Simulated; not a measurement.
## Property card for CdCl2

CdCl$_{2}$:
```cif
data_CdCl2
_chemical_formula_sum 'Cd1 Cl2'
_space_group_name_H-M_alt 'P 1'
_space_group_IT_number 1
_cell_length_a 7.11703
_cell_length_b 7.11703
_cell_length_c 7.11703
_cell_angle_alpha 31.867
_cell_angle_beta 31.867
_cell_angle_gamma 31.867
loop_
_space_group_symop_operation_xyz
  'x, y, z'
loop_
_atom_site_label
_atom_site_type_symbol
_atom_site_fract_x
_atom_site_fract_y
_atom_site_fract_z
_atom_site_occupancy
Cd1 Cd 0.00000 0.00000 0.00000 1
Cl1 Cl 0.26249 0.26249 0.26249 1
Cl2 Cl 0.73751 0.73751 0.73751 1
```

Space group R-3m (No. 166); conventional cell a = b = 3.9076 Å, c = 20.2500 Å, α = β = 90.00°, γ = 120.00°.

Method: plane-wave PAW PBE. Structure relaxed to zero pressure with the same functional. Other levels are named where they apply.

**Cell and energy**

```yaml
volume_per_atom: 29.75 Å³
density: 3.41 g/cm³
Formation energy from the elements (no fitted shifts): -1.11 eV/atom
```

**Electronic structure**

```yaml
band_gap: 3.65 eV (smallest direct gap 3.67 eV)
valence_band_maximum: at T
conduction_band_minimum: at Γ
electron_effective_mass: 0.41, 0.41, 0.64 mₑ (principal values)
HSE06 gap on the PBE cell: 5.03 eV
```

Measured values beside these (the calculation is for a static lattice, so differences also hold thermal and zero-point effects unless the basis says static lattice):

| quantity | measured | PBE | basis and source |
|---|---|---|---|
| gap (eV) | 5.70 | 3.65 (no spin–orbit coupling); HSE06 5.03 | compiled measured gap; kind and temperature not stated; temperature not stated; as given in Manish Kothakonda, Aaron D. Kaplan, Eric B. Isaacs et al., ACS Materials Au (2022), arXiv:2208.02841 |

A made-up cell: these elements were put on the sites of a structure type; the Crystallography Open Database files this formula in space group No. 166, but the cells were not matched. Whether it is the stable phase at ambient conditions was not checked. The PBE relaxation kept the symmetry of its start; whether a distortion lowers the energy is not shown. The volume lies over 15 % above that of the usual cell of this phase: another minimum, or an error of the functional. A crystal of weakly bound layers computed without a dispersion correction: the cell and the soft elastic constants depend strongly on that. The references are the lowest solids computed at this level, not always the standard phases (solids in place of the gases). Scalar-relativistic: spin–orbit coupling is off unless named, which matters more the heavier the elements.

Potentials: the later of the program's two PAW sets.
